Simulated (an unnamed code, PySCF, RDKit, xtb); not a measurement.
# C2NP: a search for the lowest isomer, part 2 of 2

Only the formula C2NP is given. Aim: find the structure of lowest free energy at 298.15 K, then its properties.

xtb, the unnamed code and PySCF; isolated molecules. Earlier steps stand in the parts before.

## (13) Frequencies after a tight-binding relaxation (GFN2-xTB)

Input file start.xyz:

```xyz
4
c535a
C      0.000000     0.000000    -0.591125
C      0.000000     0.000000     0.783067
N      0.000000     0.000000     1.951140
P      0.000000     0.000000    -2.143082
```

On the command line:

```bash
xtb start.xyz --gfn 2 --ohess tight
```

Log (excerpt; [...] marks lines left out):

```text
* xtb version 6.7.1
[...]
          :  # basis functions                  22          :
[...]
          :  # electrons                        18          :
[...]
          :  Hamiltonian                  GFN2-xTB          :
[...]
          :  net charge                          0          :
          :  unpaired electrons                  0          :
[...]
   *** convergence criteria satisfied after 11 iterations ***
[...]
   *** GEOMETRY OPTIMIZATION CONVERGED AFTER 5 ITERATIONS ***
[...]
   *** convergence criteria satisfied after 3 iterations ***
[...]
         ::                     SUMMARY                     ::
         :::::::::::::::::::::::::::::::::::::::::::::::::::::
         :: total energy              -9.611258041499 Eh    ::
         :: gradient norm              0.000025309135 Eh/a0 ::
         :: HOMO-LUMO gap              3.088057850067 eV    ::
         ::.................................................::
         :: SCC energy                -9.815967948873 Eh    ::
         :: -> isotropic ES            0.008055516847 Eh    ::
         :: -> anisotropic ES          0.001788664335 Eh    ::
         :: -> anisotropic XC          0.019271253880 Eh    ::
         :: -> dispersion             -0.002383540445 Eh    ::
         :: repulsion energy           0.204709907374 Eh    ::
         :: add. restraining           0.000000000000 Eh    ::
         :: total charge               0.000000000000 e     ::
         :::::::::::::::::::::::::::::::::::::::::::::::::::::
[...]
         9        2.0000           -0.4240557             -11.5391 (HOMO)
        10                         -0.3105716              -8.4511 (LUMO)
[...]
     #   Z          covCN         q      C6AA      α(0)
     1   6 C        1.911    -0.045    32.304     9.179
     2   6 C        1.918     0.124    28.059     8.555
Molecule has the following symmetry elements: (Cinf) (sigma)
It seems to be the Cinfv point group
     3   7 N        0.912    -0.229    26.011     7.376
     4  15 P        0.955     0.150   179.496    24.900
[...]
          | TOTAL ENERGY               -9.611258041499 Eh   |
          | TOTAL ENTHALPY             -9.592454913071 Eh   |
          | TOTAL FREE ENERGY          -9.622291359349 Eh   |
          | GRADIENT NORM               0.000025252379 Eh/α |
[...]
```

## (14) Electronic excitations (TD-B3LYP/def2-SVPD)

An in-house driver calls PySCF's response routines at TD-B3LYP/def2-SVPD; it has no typed input.

Log:

```text
coarse grid: 4864 points
cycle   1  E = -471.9499211827  dE =  5.097e-01  |g| = 4.205e-01  |ddm| = 4.020e+00
cycle   2  E = -471.5474603423  dE =  4.025e-01  |g| = 1.180e+00  |ddm| = 1.772e+00
cycle   3  E = -472.0021238879  dE = -4.547e-01  |g| = 7.773e-02  |ddm| = 1.346e+00
cycle   4  E = -472.0025627050  dE = -4.388e-04  |g| = 7.287e-02  |ddm| = 2.002e-01
cycle   5  E = -472.0038627004  dE = -1.300e-03  |g| = 4.127e-02  |ddm| = 1.019e-01
cycle   6  E = -472.0042991638  dE = -4.365e-04  |g| = 3.529e-03  |ddm| = 4.004e-02
cycle   7  E = -472.0043029642  dE = -3.800e-06  |g| = 5.996e-04  |ddm| = 5.369e-03
final grid: 45336 points
cycle   8  E = -472.0637434861  dE = -6.029e-06  |g| = 4.664e-04  |ddm| = 4.333e-02
cycle   9  E = -472.0637435123  dE = -2.627e-08  |g| = 4.243e-04  |ddm| = 2.432e-03
cycle  10  E = -472.0637435211  dE = -8.737e-09  |g| = 4.249e-04  |ddm| = 8.028e-04
cycle  11  E = -472.0637435636  dE = -4.251e-08  |g| = 3.670e-05  |ddm| = 4.207e-04
cycle  12  E = -472.0637435636  dE = -2.058e-11  |g| = 3.080e-05  |ddm| = 6.735e-05
converged SCF energy = -472.0637435636

Static polarisability (au): isotropic 54.653, principal 34.330 34.330 95.298

Singlet excitations
state   eV       nm        f      main configurations
  1   3.6946    335.6   0.00000   H->L+1 0.50, H-1->L 0.50
  2   3.9419    314.5   0.00000   H-1->L+1 0.45, H->L 0.45
  3   3.9419    314.5   0.00000   H-1->L 0.45, H->L+1 0.45
  4   6.4325    192.7   0.00000   H-4->L 0.35, H-3->L+1 0.35, H-4->L+1 0.13
  5   6.5310    189.8   0.02120   H-2->L 0.94
  6   6.5310    189.8   0.02120   H-2->L+1 0.94
  7   6.6351    186.9   0.00000   H-3->L+1 0.38, H-4->L 0.38, H-3->L 0.11
  8   6.6352    186.9   0.00000   H-3->L 0.38, H-4->L+1 0.38, H-3->L+1 0.11

Triplet excitations (Tamm-Dancoff, eV): 2.8164 3.1700 3.1701
```

The roots found:

| excited state | energy (eV) | strength |
| --- | --- | --- |
| 1 | 3.695 | 0.0000 |
| 2 | 3.942 | 0.0000 |
| 3 | 3.942 | 0.0000 |
| 4 | 6.433 | 0.0000 |
| 5 | 6.531 | 0.0212 |
| 6 | 6.531 | 0.0212 |
| 7 | 6.635 | 0.0000 |
| 8 | 6.635 | 0.0000 |

## (15) NMR shieldings (GIAO PBE0/pcSseg-1)

An in-house driver calls PySCF's response routines at GIAO PBE0/pcSseg-1; it has no typed input.

Log:

```text
coarse grid: 4864 points
cycle   1  E = -471.8593641600  dE =  5.350e-01  |g| = 3.930e-01  |ddm| = 2.374e+00
cycle   2  E = -471.6026520591  dE =  2.567e-01  |g| = 1.003e+00  |ddm| = 1.368e+00
cycle   3  E = -471.9027374299  dE = -3.001e-01  |g| = 6.234e-02  |ddm| = 1.002e+00
cycle   4  E = -471.9028791247  dE = -1.417e-04  |g| = 6.108e-02  |ddm| = 1.118e-01
cycle   5  E = -471.9038221566  dE = -9.430e-04  |g| = 2.930e-02  |ddm| = 6.532e-02
cycle   6  E = -471.9040380846  dE = -2.159e-04  |g| = 3.609e-03  |ddm| = 2.474e-02
cycle   7  E = -471.9040413319  dE = -3.247e-06  |g| = 3.054e-04  |ddm| = 2.536e-03
final grid: 45336 points
cycle   8  E = -471.9268971618  dE =  2.307e-06  |g| = 6.176e-03  |ddm| = 1.920e-02
cycle   9  E = -471.9268170393  dE =  8.012e-05  |g| = 1.685e-02  |ddm| = 1.967e-02
cycle  10  E = -471.9269089669  dE = -9.193e-05  |g| = 5.509e-04  |ddm| = 1.498e-02
cycle  11  E = -471.9269090270  dE = -6.004e-08  |g| = 2.867e-04  |ddm| = 6.072e-04
cycle  12  E = -471.9269090459  dE = -1.898e-08  |g| = 1.105e-04  |ddm| = 2.763e-04
cycle  13  E = -471.9269090486  dE = -2.617e-09  |g| = 1.977e-05  |ddm| = 8.583e-05
cycle  14  E = -471.9269090487  dE = -1.243e-10  |g| = 3.825e-06  |ddm| = 2.440e-05
converged SCF energy = -471.9269090487

GIAO shielding tensors (ppm)
atom      isotropic    diamagn.    paramagn.     s11        s22        s33       span
  0 C       45.813     259.858    -214.045    -75.491    -75.491    288.420    363.911
  1 C       67.900     259.766    -191.866    -41.931    -41.931    287.563    329.493
  2 N      -32.521     338.857    -371.378   -219.736   -219.736    341.909    561.645
  3 P      336.877     968.297    -631.420     21.205     21.205    968.220    947.015
```

Isotropic shieldings, averaged over atoms that the bond graph makes equivalent (absolute, not shifts):

| atoms | shielding (ppm) |
| --- | --- |
| C1 | 45.8 |
| C2 | 67.9 |
| N3 | -32.5 |
| P4 | 336.9 |

## (16) The cation at the same geometry (PBE0/def2-TZVPD)

Input file input.yaml:

```yaml
basis:
  gaussian: {orbitals: def2-TZVPD}
crystal:
  periodic: [false, false, false]
  atoms:
    - {symbol: C, position_ang: [0.000000, 0.000000, -0.591125]}
    - {symbol: C, position_ang: [0.000000, 0.000000, 0.783067]}
    - {symbol: N, position_ang: [0.000000, 0.000000, 1.951140]}
    - {symbol: P, position_ang: [0.000000, 0.000000, -2.143082]}
total_charge: 1
magnetization: {spin_polarized: true, initial_magnetization: 1}
hamiltonian: {xc: pbe0}
```

On the command line:

```bash
dft run input.yaml --threads 1 --pin off --max-ram 2610MiB --events-out events.jsonl --progress --plain --runs-dir runs
```

Log:

```text
Warning: RAYON_NUM_THREADS=1 ignored (pool sized by the plan → 1); use --threads N
Functional definition: PBE0
  name "PBE0"
  parameter a = 0.25
  parameter kappa = 0.804
  parameter beta = 0.06672455060314922
  exchange = (1 - a)*pbe_x(kappa = kappa, mu = beta*pi^2/3) + a*exact_x
  correlation = pbe_c(beta = beta)
819 factors; their error is unknown
mean field evaluation 1: about -12800.4470 eV, gradient 6.8e1 eV
mean field evaluation 2: about -12432.3844 eV, gradient 2.0e2 eV
mean field evaluation 4: about -12819.6135 eV, gradient 5.1e1 eV
mean field evaluation 8: about -12833.2671 eV, gradient 3.6e-1 eV
mean field evaluation 16: about -12833.3134 eV, gradient 6.3e-3 eV
mean field evaluation 32: about -12829.9879 eV, gradient 6.5e0 eV
mean field -12833.31336258 eV, -471.6155673426 hartree, gradient 2.8e-5 eV, S^2 0.771494; 4 other end points of the search recorded, 0 dependent functions left out
reference -12833.31338864 eV, -471.6155683002 hartree; 17, 16 occupied and 137, 138 virtual orbitals, 819 factors
Total energy: -12833.31338864 eV, -471.6155683002 hartree
```

It took 36 s on 1 thread of AMD EPYC (Zen 3), shared host.

Difference from the parent: 10.82 eV.

## (17) The anion at the same geometry (PBE0/def2-TZVPD)

Edit input.yaml of step 16 so:

```diff
@@ -1,3 +1 @@
-basis:
-  gaussian: {orbitals: def2-TZVPD}
 crystal:
@@ -9,4 +7,7 @@
     - {symbol: P, position_ang: [0.000000, 0.000000, -2.143082]}
-total_charge: 1
+basis:
+  gaussian: {orbitals: def2-TZVPD}
+total_charge: -1
 magnetization: {spin_polarized: true, initial_magnetization: 1}
 hamiltonian: {xc: pbe0}
+scf: {lower_state_search: off}
```

On the command line:

```bash
dft run input.yaml --threads 1 --pin off --max-ram 2610MiB --events-out events.jsonl --progress --plain --runs-dir runs
```

Log (excerpt; [...] marks lines left out):

```text
Warning: RAYON_NUM_THREADS=1 ignored (pool sized by the plan → 1); use --threads N
Functional definition: PBE0
  name "PBE0"
[...]
819 factors; their error is unknown
[...]
mean field -12845.16588806 eV, -472.0511396199 hartree, gradient 5.5e-6 eV, S^2 0.758885; 0 other end points of the search recorded, 0 dependent functions left out
reference -12845.16591518 eV, -472.0511406168 hartree; 18, 17 occupied and 136, 137 virtual orbitals, 819 factors
Total energy: -12845.16591518 eV, -472.0511406168 hartree
Checks for a lower state left out: stability, starts, cluster_reference, orbital_swaps, neighbouring_geometries, increment
```

Wall time 10 s (1 thread of AMD EPYC (Zen 3), shared host).

Parent less the species with the added electron: 1.03 eV.

## (18) The triplet at the same geometry (PBE0/def2-TZVPD)

Input file input.yaml:

```yaml
crystal:
  periodic: [false, false, false]
  atoms:
    - {symbol: C, position_ang: [0.000000, 0.000000, -0.591125]}
    - {symbol: C, position_ang: [0.000000, 0.000000, 0.783067]}
    - {symbol: "N", position_ang: [0.000000, 0.000000, 1.951140]}
    - {symbol: P, position_ang: [0.000000, 0.000000, -2.143082]}
basis:
  gaussian: {orbitals: def2-TZVPD}
magnetization: {spin_polarized: true, initial_magnetization: 2}
hamiltonian: {xc: {name: PBE0}}
```

On the command line:

```bash
dft run input.yaml --threads 1 --pin off --max-ram 2610MiB --events-out events.jsonl --progress --plain --runs-dir runs
```

Log:

```text
Warning: RAYON_NUM_THREADS=1 ignored (pool sized by the plan → 1); use --threads N
Functional definition: PBE0
  name "PBE0"
  parameter a = 0.25
  parameter kappa = 0.804
  parameter beta = 0.06672455060314922
  exchange = (1 - a)*pbe_x(kappa = kappa, mu = beta*pi^2/3) + a*exact_x
  correlation = pbe_c(beta = beta)
819 factors; their error is unknown
mean field evaluation 1: about -12832.7959 eV, gradient 3.8e1 eV
mean field evaluation 2: about -12760.3855 eV, gradient 1.0e2 eV
mean field evaluation 4: about -12839.0656 eV, gradient 1.9e1 eV
mean field evaluation 8: about -12840.7054 eV, gradient 2.3e-1 eV
mean field evaluation 16: about -12840.7494 eV, gradient 6.8e-2 eV
mean field evaluation 32: about -12840.7488 eV, gradient 8.7e-5 eV
mean field -12841.27406757 eV, -471.9081178550 hartree, gradient 2.0e-5 eV, S^2 2.026612; 4 other end points of the search recorded, 0 dependent functions left out
reference -12841.27409598 eV, -471.9081188992 hartree; 18, 16 occupied and 136, 138 virtual orbitals, 819 factors
Total energy: -12841.27409598 eV, -471.9081188992 hartree
```

It took 37 s on 1 thread of AMD EPYC (Zen 3), shared host.

It lies 2.86 eV above the singlet.

## (19) Stability of the closed-shell solution (PBE0/def2-SVP)

Input file job.py:

```python
# N#CC#P
from pyscf import gto, dft

molecule = gto.Mole()
molecule.atom = 'C 0.000000 0.000000 -0.591125; C 0.000000 0.000000 0.783067; N 0.000000 0.000000 1.951140; P 0.000000 0.000000 -2.143082'
molecule.verbose = 3
molecule.max_memory = 1860
molecule.basis = 'def2-svp'
molecule.build()

mf = dft.RKS(molecule, xc='pbe0')
mf = mf.density_fit(auxbasis='def2-universal-jkfit')
mf.grids.level = 3
mf.max_cycle = 100
mf.kernel()
if not mf.converged:
    mf = mf.newton().run(mf.mo_coeff, mf.mo_occ)

e_tot = mf.e_tot
print('E = %.10f Eh' % e_tot)
mo_i, mo_e, stable_i, stable_e = mf.stability(internal=True, external=True, return_status=True)
print('stable: internal', stable_i, 'external', stable_e)
```

On the command line:

```bash
OMP_NUM_THREADS=1 python job.py
```

Log:

```text
converged SCF energy = -471.750074290193
E = -471.7500742902 Eh
<class 'pyscf.df.df_jk.DFRKS'> wavefunction is stable in the internal stability analysis
<class 'pyscf.df.df_jk.DFRKS'> wavefunction is stable in the real -> complex stability analysis
<class 'pyscf.df.df_jk.DFRKS'> wavefunction is stable in the RHF/RKS -> UHF/UKS stability analysis
stable: internal True external True
```

## (20) Outcome

What follows sums up all 2 parts.

```
                                                        quantity                                                                   value
                                          lowest structure found                                                    N#CC#P, singlet, C∞v
                                                   next finalist                        [C-]#[N+]C#P, singlet, 24.2 kcal/mol higher in G
                       share at equilibrium, among the finalists                                                                 100.0 %
                                                          funnel  11 starts, 6 minima at GFN2-xTB, 7 screening runs, 3 relaxed, 2 ranked
harmonic wavenumbers, lowest and highest (B3LYP-D3(BJ)/def2-SVP)                                                       211 and 2311 cm⁻¹
                             rotational constants, same geometry                                                            0.08987 cm⁻¹
                                 dipole moment (PBE0/def2-TZVPD)                                                                  3.56 D
                                   HOMO energy (PBE0/def2-TZVPD)                                                                -8.62 eV
                                   LUMO energy (PBE0/def2-TZVPD)                                                                -3.06 eV
                                 HOMO–LUMO gap (PBE0/def2-TZVPD)                                                                 5.57 eV
                          lowest excitation (TD-B3LYP/def2-SVPD)                                                     3.69 eV (f = 0.000)
             lowest triplet excitation, same level, Tamm-Dancoff                                                                 2.82 eV
                                      vertical ionisation energy                                                                10.82 eV
                                      vertical electron affinity                                                                 1.03 eV
                                   vertical triplet less singlet                                                                +2.86 eV
```

What this shows: `N#CC#P` comes out lowest. Among the finalists first place is clear (24.2 kcal/mol); structures outside the list aren't covered. GFN2-xTB, HF/STO-3G, r2SCAN-D4/def2-SVP, B3LYP-D3(BJ)/def2-SVP, HF/def2-TZVPP and MP2/def2-TZVPP already put its bonding pattern lowest among the structures in one piece. Measured dipole moment: 3.44 D (quoted in “New molecules in IRC+10216: confirmation of C5S and tentative identification of MgCCH, NCCP, and SiH3CN”, 2014, arxiv:1408.6306); the calculated dipole moment, 3.56 D, differs by +0.12 D. The search is not exhaustive (a finite list of starts, one conformer a finalist), so a lower isomer can't be ruled out. The lowest isomer need not be the one that is made and kept in a bottle, which depends on barriers.
